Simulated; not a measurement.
# AlMgH (singlet): wave-function methods side by side at scale of all distances = 0.896, cc-pVDZ

Aim: climb from Hartree-Fock through coupled cluster and multireference methods for AlMgH (singlet) at one geometry and basis, and see what each rung misses.

Computed with an electronic-structure code, Gaussian basis. Level: cc-pVDZ, core rule «outside noble gas», up to 10 orbitals frozen.

The runs, in order: UHF; CCSD(T) on RHF; CCSD(T) on UHF; BCCD(T) on RHF; CISD; CCSDT(Q) on RHF; CCSDT(Q) on UHF; CASSCF and MRCISD+Q, 2 electrons in 2 orbitals; CASSCF and NEVPT2, 2 electrons in 2 orbitals; Full CI.

12 further runs of the same task are left out: 2 for a known fault of the program, 7 that didn't finish, 3 set aside as unsound or not needed. Runs told in other sessions of the task aren't counted.

**1. What is computed**

The geometry derives from a PBE0/def2-TZVP stationary point (not a proven minimum). All distances are scaled together.

3 atoms, charge 0, spin multiplicity 1.

Atoms are counted from 1 here; the program's logs count them from 0.

Bond lengths: Al1–Mg2 2.592 Å, Al1–H3 1.521 Å. Angles: Mg2–Al1–H3 64.9°.

As a file:

```mol
AlHMg
  3D, bonds by distance, orders not assigned

  3  2  0  0  0  0  0  0  0  0999 V2000
    0.0000   -0.0504    1.2163 Al  0  0
    0.0000    0.0004   -1.3751 Mg  0  0
    0.0000    1.3394    0.5992 H   0  0
  1  2  8  0
  1  3  8  0
M  END
```

In the tables R marks a restricted determinant and U an unrestricted one; 'pair' is the active space of 2 electrons in 2 orbitals; energies count from the table's Hartree-Fock row.

**2. UHF**

in.yaml

```yaml
crystal:
  periodic: [false, false, false]
  atoms:
    - {symbol: Al, position_ang: [0.000000, -0.050438, 1.216322]}
    - {symbol: Mg, position_ang: [0.000000, 0.000447, -1.375115]}
    - {symbol: H, position_ang: [0.000000, 1.339405, 0.599177]}
basis:
  gaussian: {orbitals: cc-pVDZ}
magnetization: {spin_polarized: true, initial_magnetization: 0}
hamiltonian: {xc: hf}
output: {orbitals: {seedname: orbitals}}
```

Run with:

```
dft run in.yaml --threads 1 --pin off --events-out ev --progress --plain --max-ram 2393MiB
```

Output:

```text
Functional definition: HF
  name "HF"
  cite "Fock, Z. Phys. 61, 126 (1930) doi:10.1007/BF01340294"
  parent pbe
  exchange = exact_x
  correlation = 0
388 factors; integrals over basis functions are off by at most 9.5e-4 eV
mean field evaluation 1: about -12028.2234 eV, gradient 4.3e0 eV
mean field evaluation 2: about -12028.2420 eV, gradient 4.4e0 eV
mean field evaluation 4: about -12028.4924 eV, gradient 2.5e-1 eV
mean field evaluation 8: about -12028.4941 eV, gradient 1.4e-5 eV
mean field evaluation 16: about -12028.5662 eV, gradient 5.1e-1 eV
mean field evaluation 32: about -12028.6528 eV, gradient 3.5e-1 eV
mean field evaluation 64: about -12028.6611 eV, gradient 8.4e-2 eV
mean field evaluation 96: about -12028.6655 eV, gradient 1.2e-2 eV
mean field evaluation 128: about -12028.2482 eV, gradient 1.6e0 eV
mean field evaluation 160: about -12025.2453 eV, gradient 6.2e0 eV
mean field evaluation 192: about -12028.5095 eV, gradient 2.3e0 eV
mean field -12028.66570829 eV, -442.0453114573 hartree, gradient 4.4e-6 eV, S^2 0.583310; 6 other end points of the search recorded, 0 dependent functions left out
reference -12028.66570829 eV, -442.0453114573 hartree; 13, 13 occupied and 28, 28 virtual orbitals, 388 factors
Total energy: -12028.66570829 eV, -442.0453114573 hartree
```

It took 1.4 s on 1 thread of Arm Neoverse V1, shared host.

From the report: ⟨S²⟩ of the determinant 0.583 (pure singlet: 0.00). The determinant of HF (⟨S²⟩ 0.58) is far from a pure spin state, so its energy mixes those of several spin states; that is harmless only where they are near-degenerate.

The unrestricted solution breaks the spin symmetry, so the restricted determinant is unstable here.

**3. CCSD(T) on RHF**

Edit in.yaml of step 2 so:

```diff
@@ -8,4 +8,3 @@
   gaussian: {orbitals: cc-pVDZ}
-magnetization: {spin_polarized: true, initial_magnetization: 0}
-hamiltonian: {xc: hf}
-output: {orbitals: {seedname: orbitals}}
+magnetization: {spin_polarized: false}
+correlation: {method: ccsd_t, electrons: outside_noble_gas}
```

Launched as before.

Output, cut to the lines that bear on the results:

```text
Functional definition: HF
  name "HF"
  cite "Fock, Z. Phys. 61, 126 (1930) doi:10.1007/BF01340294"
  parent pbe
[...]
388 factors; integrals over basis functions are off by at most 9.5e-4 eV
[...]
mean field -12028.49406117 eV, -442.0390035418 hartree, gradient 2.1e-6 eV, S^2 0.000000; 6 other end points of the search recorded, 0 dependent functions left out; unrestricted orbitals would lower it
determinant -12028.49406117 eV, -442.0390035418 hartree, with singles and doubles -12031.69354995 eV, -442.1565825858 hartree
determinant -12023.87865833 eV, -441.8693906158 hartree, with singles and doubles -12027.50448978 eV, -442.0026374640 hartree
10 core orbitals not correlated: weight in the atoms' cores, before any rotation towards them, 1.000 or more for the frozen orbitals, at most 0.000 for the correlated occupied ones
reference -12028.49406117 eV, -442.0390035418 hartree; 3, 3 occupied and 28, 28 virtual orbitals, 388 factors
second order -2.38354426 eV of doubles, -0.00000000 eV of singles
cycle   1  -3.19923237 eV  change    2.6e-4 eV  update   9.9e-4
[...]
cycle   7  -3.19907824 eV  change   -1.7e-6 eV  update   4.4e-6
perturbative correction -0.10895136 eV, -0.0040038887 hartree
Total energy: -12031.80209077 eV, -442.1605713873 hartree
```

Run time: 0.93 s. Hardware: 1 thread of Arm Neoverse V1, shared host.

From the report: correlation -3.3080 eV; T1 0.022; largest double amplitude 0.18.

**4. CCSD(T) on UHF**

Edit in.yaml of step 3 so:

```diff
@@ -8,3 +8,3 @@
   gaussian: {orbitals: cc-pVDZ}
-magnetization: {spin_polarized: false}
+magnetization: {spin_polarized: true, initial_magnetization: 0}
 correlation: {method: ccsd_t, electrons: outside_noble_gas}
```

Same command.

Output, cut to the lines that bear on the results:

```text
Functional definition: HF
  name "HF"
  cite "Fock, Z. Phys. 61, 126 (1930) doi:10.1007/BF01340294"
  parent pbe
[...]
388 factors; integrals over basis functions are off by at most 9.5e-4 eV
[...]
mean field -12028.66570829 eV, -442.0453114574 hartree, gradient 2.1e-10 eV, S^2 0.583351; 15 other end points of the search recorded, 0 dependent functions left out
determinant -12028.66570829 eV, -442.0453114574 hartree, with singles and doubles -12031.64428035 eV, -442.1547719613 hartree
determinant -12027.16643765 eV, -441.9902142776 hartree, with singles and doubles -12029.94476822 eV, -442.0923160428 hartree
determinant -12026.99608409 eV, -441.9839538997 hartree, with singles and doubles -12030.00429896 eV, -442.0945037571 hartree
determinant -12026.54645863 eV, -441.9674304687 hartree, with singles and doubles -12029.46993072 eV, -442.0748660862 hartree
determinant -12028.66570828 eV, -442.0453114570 hartree, with singles and doubles -12031.64428058 eV, -442.1547719698 hartree
determinant -12028.66570829 eV, -442.0453114574 hartree, with singles and doubles -12031.65316145 eV, -442.1550983360 hartree
determinant -12028.66570828 eV, -442.0453114570 hartree, with singles and doubles -12031.65316046 eV, -442.1550982995 hartree
determinant -12028.49406117 eV, -442.0390035418 hartree, with singles and doubles -12031.69358396 eV, -442.1565838356 hartree
10 core orbitals not correlated: weight in the atoms' cores, before any rotation towards them, 1.000 or more for the frozen orbitals, at most 0.000 for the correlated occupied ones
reference -12028.66570828 eV, -442.0453114570 hartree; 3, 3 occupied and 28, 28 virtual orbitals, 388 factors
second order -1.94920663 eV of doubles, -0.00000000 eV of singles
cycle   1  -2.98745164 eV  change    5.4e-7 eV  update   2.3e-6
perturbative correction -0.12885398 eV, -0.0047352963 hartree
Total energy: -12031.78201390 eV, -442.1598335760 hartree
```

Wall time 7 s (1 thread of Arm Neoverse V1, shared host).

From the report: ⟨S²⟩ of the determinant 0.583 (pure singlet: 0.00); correlation -3.1163 eV; T1 0.118; largest double amplitude 0.19. The determinant of CCSD(T) (⟨S²⟩ 0.58) is far from a pure spin state, so its energy mixes those of several spin states; high orders of coupled cluster remove much of that, low ones don't.

**5. BCCD(T) on RHF**

Edit in.yaml of step 4 so:

```diff
@@ -8,3 +8,3 @@
   gaussian: {orbitals: cc-pVDZ}
-magnetization: {spin_polarized: true, initial_magnetization: 0}
-correlation: {method: ccsd_t, electrons: outside_noble_gas}
+magnetization: {spin_polarized: false}
+correlation: {method: bccd_t, electrons: outside_noble_gas}
```

Launched as before.

Output, cut to the lines that bear on the results:

```text
Functional definition: HF
  name "HF"
  cite "Fock, Z. Phys. 61, 126 (1930) doi:10.1007/BF01340294"
  parent pbe
[...]
388 factors; integrals over basis functions are off by at most 9.5e-4 eV
[...]
mean field -12028.49406117 eV, -442.0390035418 hartree, gradient 2.1e-6 eV, S^2 0.000000; 6 other end points of the search recorded, 0 dependent functions left out; unrestricted orbitals would lower it
determinant -12028.49406117 eV, -442.0390035418 hartree, with singles and doubles -12031.69354995 eV, -442.1565825858 hartree
determinant -12023.87865833 eV, -441.8693906158 hartree, with singles and doubles -12027.50448978 eV, -442.0026374640 hartree
10 core orbitals not correlated: weight in the atoms' cores, before any rotation towards them, 1.000 or more for the frozen orbitals, at most 0.000 for the correlated occupied ones
reference -12028.49406117 eV, -442.0390035418 hartree; 3, 3 occupied and 28, 28 virtual orbitals, 388 factors
second order -2.38354426 eV of doubles, -0.00000000 eV of singles
cycle   1  -3.19555064 eV  change    3.9e-3 eV  update   6.5e-3
[...]
cycle   9  -3.19247500 eV  change   -8.8e-7 eV  update   3.7e-6
perturbative correction -0.11550155 eV, -0.0042446037 hartree
Total energy: -12031.80203772 eV, -442.1605694378 hartree
```

Run time: 1.1 s. Hardware: 1 thread of Arm Neoverse V1, shared host.

From the report: correlation -3.3080 eV; largest double amplitude 0.18.

**6. CISD**

Edit in.yaml of step 5 so:

```diff
@@ -8,3 +8,2 @@
   gaussian: {orbitals: cc-pVDZ}
-magnetization: {spin_polarized: false}
-correlation: {method: bccd_t, electrons: outside_noble_gas}
+correlation: {active_space: {ras: {orbitals: [3, 0, 28], electrons: 6, max_holes: 2, max_particles: 2}, fixed_orbitals: true}}
```

Launched as before.

Output:

```text
Functional definition: HF
  name "HF"
  cite "Fock, Z. Phys. 61, 126 (1930) doi:10.1007/BF01340294"
  parent pbe
  exchange = exact_x
  correlation = 0
388 factors; integrals over basis functions are off by at most 9.5e-4 eV
mean field evaluation 1: about -12028.2354 eV, gradient 6.1e0 eV
mean field evaluation 2: about -12028.2426 eV, gradient 6.1e0 eV
mean field evaluation 4: about -12028.4926 eV, gradient 3.5e-1 eV
mean field evaluation 8: about -12028.4941 eV, gradient 1.7e-5 eV
mean field evaluation 16: about -12023.8383 eV, gradient 1.7e0 eV
mean field evaluation 32: about -12028.4941 eV, gradient 6.0e-5 eV
mean field evaluation 64: about -12028.4303 eV, gradient 2.2e0 eV
mean field -12028.49406117 eV, -442.0390035418 hartree, gradient 2.1e-6 eV, S^2 0.000000; 6 other end points of the search recorded, 0 dependent functions left out
reference -12028.49406117 eV, -442.0390035418 hartree; 13, 13 occupied and 28, 28 virtual orbitals, 388 factors
state -12031.47556159 eV, -442.1485716612 hartree
Total energy: -12031.47556159 eV, -442.1485716612 hartree
```

It took 0.99 s on 1 thread of Arm Neoverse V1, shared host.

From the report: 5,335 determinants.

**7. CCSDT(Q) on RHF**

Edit in.yaml of step 6 so:

```diff
@@ -8,2 +8,3 @@
   gaussian: {orbitals: cc-pVDZ}
-correlation: {active_space: {ras: {orbitals: [3, 0, 28], electrons: 6, max_holes: 2, max_particles: 2}, fixed_orbitals: true}}
+magnetization: {spin_polarized: false}
+correlation: {method: ccsdt_q, electrons: outside_noble_gas}
```

Same command.

Output, cut to the lines that bear on the results:

```text
Functional definition: HF
  name "HF"
  cite "Fock, Z. Phys. 61, 126 (1930) doi:10.1007/BF01340294"
  parent pbe
[...]
766 factors; integrals over basis functions are off by at most 2.0e-7 eV
[...]
mean field -12028.49409127 eV, -442.0390046481 hartree, gradient 2.2e-6 eV, S^2 0.000000; 6 other end points of the search recorded, 0 dependent functions left out; unrestricted orbitals would lower it
determinant -12028.49409127 eV, -442.0390046481 hartree, with singles and doubles -12031.69359312 eV, -442.1565841723 hartree
determinant -12023.87870368 eV, -441.8693922824 hartree, with singles and doubles -12027.50453309 eV, -442.0026390557 hartree
10 core orbitals not correlated: weight in the atoms' cores, before any rotation towards them, 1.000 or more for the frozen orbitals, at most 0.000 for the correlated occupied ones
reference -12028.49409127 eV, -442.0390046481 hartree; 3, 3 occupied and 28, 28 virtual orbitals, 766 factors
second order -2.38358721 eV of doubles, -0.00000000 eV of singles
cycle   1  -2.91301618 eV  change   -5.3e-1 eV  update   9.5e-2
[...]
cycle  18  -3.33623148 eV  change   -2.4e-7 eV  update   1.7e-7
perturbative correction -0.00738132 eV, -0.0002712587 hartree
Total energy: -12031.83770407 eV, -442.1618801522 hartree
```

Run time: 2.4 s. Hardware: 1 thread of Arm Neoverse V1, shared host.

From the report: correlation -3.3436 eV; T1 0.022; largest double amplitude 0.20.

(Continued in part 2 of 2.)
